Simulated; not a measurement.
# BSiH3 (triplet): from Hartree-Fock to the top rungs at distance B1–H4 along a hydrogen transfer = 1.194 Å, cc-pVDZ, part 2 of 2

Gaussian basis; cc-pVDZ, core rule «outside noble gas», up to 6 orbitals frozen. Earlier steps stand in the parts before.

### 8 CCSDT(Q) on UHF

in.yaml

```yaml
crystal:
  periodic: [false, false, false]
  atoms:
    - {symbol: B, position_ang: [-2.293319, 0.000000, 0.000000]}
    - {symbol: H, position_ang: [-2.890052, 1.033571, 0.000000]}
    - {symbol: H, position_ang: [-2.890052, -1.033571, 0.000000]}
    - {symbol: H, position_ang: [-1.099854, 0.000000, 0.000000]}
    - {symbol: Si, position_ang: [1.129681, 0.000000, 0.000000]}
basis:
  gaussian: {orbitals: cc-pVDZ}
magnetization: {spin_polarized: true, initial_magnetization: 2}
correlation: {method: ccsdt_q, electrons: outside_noble_gas}
```

On the command line:

```sh
$ dft run in.yaml --threads 1 --pin off --events-out ev --progress --plain --max-ram 2393MiB
```

The log of the run, cut to the lines that bear on the results:

```text
Functional definition: HF
  name "HF"
  cite "Fock, Z. Phys. 61, 126 (1930) doi:10.1007/BF01340294"
  parent pbe
[...]
872 factors; integrals over basis functions are off by at most 2.4e-7 eV
[...]
mean field -8578.09412416 eV, -315.2391446219 hartree, gradient 2.9e-6 eV, S^2 2.017593; 14 other end points of the search recorded, 0 dependent functions left out
determinant -8578.09412416 eV, -315.2391446219 hartree, with singles and doubles -8583.08310054 eV, -315.4224861223 hartree
determinant -8577.52687506 eV, -315.2182986018 hartree, with singles and doubles -8582.57091594 eV, -315.4036636854 hartree
determinant -8577.49713382 eV, -315.2172056317 hartree, with singles and doubles -8582.54027837 eV, -315.4025377755 hartree
determinant -8574.59775181 eV, -315.1106553078 hartree, with singles and doubles -8579.92848969 eV, -315.3065563119 hartree
determinant -8578.09412416 eV, -315.2391446219 hartree, with singles and doubles -8583.08285530 eV, -315.4224771098 hartree
determinant -8577.52687506 eV, -315.2182986018 hartree, with singles and doubles -8582.57059836 eV, -315.4036520143 hartree
determinant -8577.49713382 eV, -315.2172056317 hartree, with singles and doubles -8582.54009139 eV, -315.4025309041 hartree
6 core orbitals not correlated: weight in the atoms' cores, before any rotation towards them, 1.000 or more for the frozen orbitals, at most 0.000 for the correlated occupied ones
reference -8578.09412416 eV, -315.2391446219 hartree; 6, 4 occupied and 35, 37 virtual orbitals, 872 factors
second order -3.83525624 eV of doubles, -0.00000000 eV of singles
cycle   1  -4.66707950 eV  change   -8.3e-1 eV  update   7.5e-2
[...]
cycle  17  -5.09808475 eV  change    8.6e-7 eV  update   6.8e-7
perturbative correction -0.00300553 eV, -0.0001104512 hartree
Total energy: -8583.19521445 eV, -315.4266062322 hartree
```

Run time: 33 s. Hardware: 1 thread of Arm Neoverse V1, shared host; peak memory 0.41 GiB.

From the report: ⟨S²⟩ of the determinant 2.018 (pure triplet: 2.00); correlation -5.1011 eV; T1 0.013; largest double amplitude 0.08.

### 9 CASSCF and MRCISD+Q, 4 electrons in 4 orbitals

in.yaml, as its differences from that of step 8:

```diff
@@ -10,3 +10,3 @@
   gaussian: {orbitals: cc-pVDZ}
-magnetization: {spin_polarized: true, initial_magnetization: 2}
-correlation: {method: ccsdt_q, electrons: outside_noble_gas}
+magnetization: {spin_polarized: false, initial_magnetization: 2}
+correlation: {method: fic_mrcisd_q, electrons: outside_noble_gas, active_space: {window: {electrons: 4, orbitals: 4}}}
```

The command is unchanged.

The log of the run, cut to the lines that bear on the results:

```text
Functional definition: HF
  name "HF"
  cite "Fock, Z. Phys. 61, 126 (1930) doi:10.1007/BF01340294"
  parent pbe
[...]
444 factors; integrals over basis functions are off by at most 1.2e-3 eV
[...]
mean field -8577.98644825 eV, -315.2351876053 hartree, gradient 3.0e-6 eV, S^2 2.000000; 13 other end points of the search recorded, 0 dependent functions left out
reference -8577.98644825 eV, -315.2351876053 hartree; 12, 10 occupied and 35, 37 virtual orbitals, 444 factors
state -8578.34693254 eV, -315.2484351586 hartree
contracted CI cycle   1: correlation 0.00000000 eV, 0.0000000000 hartree, residual 1.54e1 eV
contracted CI cycle   2: correlation -4.30566328 eV, -0.1582302072 hartree, residual 2.32e0 eV
contracted CI cycle   3: correlation -4.40910452 eV, -0.1620316025 hartree, residual 6.05e-1 eV
[...]
contracted CI cycle   3: correlation -4.40984520 eV, -0.1620588220 hartree, residual 6.97e-1 eV
contracted CI cycle   4: correlation -4.42002873 eV, -0.1624330600 hartree, residual 2.43e-1 eV
contracted CI cycle   5: correlation -4.42125959 eV, -0.1624782931 hartree, residual 9.29e-2 eV
contracted CI cycle   6: correlation -4.42144609 eV, -0.1624851469 hartree, residual 3.68e-2 eV
contracted CI cycle   7: correlation -4.42147825 eV, -0.1624863286 hartree, residual 1.45e-2 eV
contracted CI cycle   8: correlation -4.42148353 eV, -0.1624865229 hartree, residual 6.39e-3 eV
contracted CI cycle   9: correlation -4.42148446 eV, -0.1624865570 hartree, residual 2.64e-3 eV
contracted CI cycle  10: correlation -4.42148462 eV, -0.1624865627 hartree, residual 1.13e-3 eV
state -8578.34122182 eV, -315.2482252935 hartree; corrected -8583.22161994 eV, -315.4275766163 hartree
state -8578.34693254 eV, -315.2484351586 hartree; corrected -8583.22173338 eV, -315.4275807850 hartree
[...]
Total energy: -8583.22173338 eV, -315.4275807850 hartree
```

Wall time 2.9 s (1 thread of Arm Neoverse V1, shared host).

From the report: 18 determinants; active occupations 1.98, 1.00, 1.00, 0.02.

### 10 CASSCF and NEVPT2, 4 electrons in 4 orbitals

in.yaml, as its differences from that of step 9:

```diff
@@ -11,2 +11,2 @@
 magnetization: {spin_polarized: false, initial_magnetization: 2}
-correlation: {method: fic_mrcisd_q, electrons: outside_noble_gas, active_space: {window: {electrons: 4, orbitals: 4}}}
+correlation: {method: sc_nevpt2, electrons: outside_noble_gas, active_space: {window: {electrons: 4, orbitals: 4}}}
```

The command is unchanged.

The log of the run, cut to the lines that bear on the results:

```text
Functional definition: HF
  name "HF"
  cite "Fock, Z. Phys. 61, 126 (1930) doi:10.1007/BF01340294"
  parent pbe
[...]
444 factors; integrals over basis functions are off by at most 1.2e-3 eV
[...]
mean field -8577.98644825 eV, -315.2351876053 hartree, gradient 3.0e-6 eV, S^2 2.000000; 13 other end points of the search recorded, 0 dependent functions left out
reference -8577.98644825 eV, -315.2351876053 hartree; 12, 10 occupied and 35, 37 virtual orbitals, 444 factors
state -8578.34693254 eV, -315.2484351586 hartree
state -8578.34693254 eV, -315.2484351586 hartree; corrected -8581.93444358 eV, -315.3802737574 hartree
state -8578.34391809 eV, -315.2483243795 hartree
state -8578.34391809 eV, -315.2483243795 hartree; corrected -8582.01557772 eV, -315.3832553823 hartree
state -8578.34391809 eV, -315.2483243795 hartree; corrected -8582.01557772 eV, -315.3832553823 hartree
state -8578.34122182 eV, -315.2482252935 hartree
state -8578.34122182 eV, -315.2482252935 hartree; corrected -8581.89500677 eV, -315.3788244813 hartree
state -8578.34391809 eV, -315.2483243795 hartree; corrected -8582.01557772 eV, -315.3832553823 hartree
WARN: the results are in doubt because another end's mean lies 0.003 eV lower, and its corrected mean 0.081 eV higher
Total energy: -8582.01557772 eV, -315.3832553823 hartree
In doubt: another end's mean lies 0.003 eV lower, and its corrected mean 0.081 eV higher
```

Wall time 2.2 s (1 thread of Arm Neoverse V1, shared host).

From the report: 10 determinants; active occupations 1.96, 1.00, 1.00, 0.04. Mind the lines of doubt at the end of the log.

### 11 CASSCF and NEVPT2, 10 electrons in 11 orbitals

in.yaml, as its differences from that of step 10:

```diff
@@ -11,2 +11,2 @@
 magnetization: {spin_polarized: false, initial_magnetization: 2}
-correlation: {method: sc_nevpt2, electrons: outside_noble_gas, active_space: {window: {electrons: 4, orbitals: 4}}}
+correlation: {method: sc_nevpt2, electrons: outside_noble_gas, active_space: {window: {electrons: 10, orbitals: 11}, shells: [{species: B, l: s, shell: 2}, {species: B, l: p, shell: 2}, {species: H, l: s, shell: 1}, {species: Si, l: s, shell: 3}, {species: Si, l: p, shell: 3}]}}
```

Same command.

The log of the run, cut to the lines that bear on the results:

```text
Functional definition: HF
  name "HF"
  cite "Fock, Z. Phys. 61, 126 (1930) doi:10.1007/BF01340294"
  parent pbe
[...]
872 factors; integrals over basis functions are off by at most 2.4e-7 eV
[...]
mean field -8577.98646148 eV, -315.2351880914 hartree, gradient 3.0e-6 eV, S^2 2.000000; 13 other end points of the search recorded, 0 dependent functions left out
reference -8577.98646148 eV, -315.2351880914 hartree; 12, 10 occupied and 35, 37 virtual orbitals, 872 factors
state -8579.70279114 eV, -315.2982620430 hartree
state -8579.70279114 eV, -315.2982620430 hartree; corrected -8582.15737555 eV, -315.3884663561 hartree
Total energy: -8582.15737555 eV, -315.3884663561 hartree
Checks for a lower state left out: starts, orbital_swaps
```

It took 19 s on 1 thread of Arm Neoverse V1, shared host.

From the report: 52,896 determinants; active occupations 1.98, 1.98, 1.98, 1.96, 1.00, 1.00, 0.04, 0.02, 0.02, 0.02, 0.01.

### 12 How many determinants matter

Natural occupations of the CASSCF valence state about the gap (report; correlated orbitals 1 to 10): 1.982, 1.979, 1.977, 1.960, 1.000, 1.000, 0.041, 0.020, 0.017, 0.016. The count of effectively unpaired electrons, Σ n²(2 − n)², is 2.02; a single determinant of this spin has 2.

### 13 Misses and costs

The yardstick is UCCSDT(Q), where the cluster series has nearly closed. Rows without a time come out of other runs: HF, MP2 and CCSD of CCSD(T), CCSDT of CCSDT(Q), CASSCF and MRCISD of the multireference runs.

Differences are taken before rounding.

| method | energy from the lowest RHF (meV) | from UCCSDT(Q) (meV) | time |
| --- | --- | --- | --- |
| RHF | 0.0 | +5208.8 |  |
| UHF | -107.7 | +5101.1 |  |
| RMP2 | -3941.3 | +1267.4 |  |
| UMP2 | -3942.9 | +1265.9 |  |
| CISD | -4727.6 | +481.1 | 3.1 s |
| RCCSD | -5093.2 | +115.6 |  |
| UCCSD | -5096.4 | +112.4 |  |
| RCCSD(T) | -5181.5 | +27.3 | 4.9 s |
| UCCSD(T) | -5182.1 | +26.6 | 5.5 s |
| BCCD(T) | -5181.6 | +27.2 | 5.5 s |
| RCCSDT | -5205.6 | +3.2 |  |
| UCCSDT | -5205.8 | +3.0 |  |
| RCCSDT(Q) | -5208.6 | +0.2 | 37 s |
| UCCSDT(Q) | -5208.8 | 0 | 33 s |
| CASSCF pair | -360.5 | +4848.3 |  |
| MRCISD pair | -4777.7 | +431.1 |  |
| MRCISD+Q pair | -5235.3 | -26.5 | 2.9 s |
| CASSCF valence | -1716.3 | +3492.4 |  |
| NEVPT2 valence | -4170.9 | +1037.8 | 19 s |

Among the levels timed on like hardware and quicker than the yardstick, those that no quicker one beats, quickest first: MRCISD+Q pair (2.9 s, -26.5 meV).

Not comparable, so not listed: CASSCF and NEVPT2, 4 electrons in 4 orbitals (they don't share determinant, frozen orbitals or solution with the rows shown, or repeat one).

### 14 Outcome

What follows sums up all 2 parts.

| quantity | value |
| --- | --- |
| UCCSDT(Q) below the RHF energy | -5.2088 eV |
| RMP2 from UCCSDT(Q) | +1267.4 meV |
| UMP2 from UCCSDT(Q) | +1265.9 meV |
| RCCSD from UCCSDT(Q) | +115.6 meV |
| RCCSD(T) from UCCSDT(Q) | +27.3 meV |
| UCCSD(T) from UCCSDT(Q) | +26.6 meV |
| RCCSDT(Q) from UCCSDT(Q) | +0.2 meV |
| MRCISD+Q pair from UCCSDT(Q) | -26.5 meV |
| NEVPT2 valence from UCCSDT(Q) | +1037.8 meV |
| levels within 1 kcal/mol (43 meV) | RCCSD(T), UCCSD(T), BCCD(T), RCCSDT, UCCSDT, RCCSDT(Q), MRCISD+Q pair |
| T1 diagnostic | 0.017 |
| effectively unpaired electrons | 2.02 |

**Reading.** RCCSD(T) misses by +27.3 meV, 0.5 % of the correlation energy. One determinant dominates. Of the multireference levels listed MRCISD+Q pair comes nearest in total energy (-26.5 meV), which doesn't show that its space is the better one. These misses are within one basis, not against nature; the frozen cores of restricted and unrestricted runs differ, which can shift their rows.

MRCISD+Q pair reaches 26.5 meV from the reference in 2.9 s, where UCCSDT(Q) took 33 s.
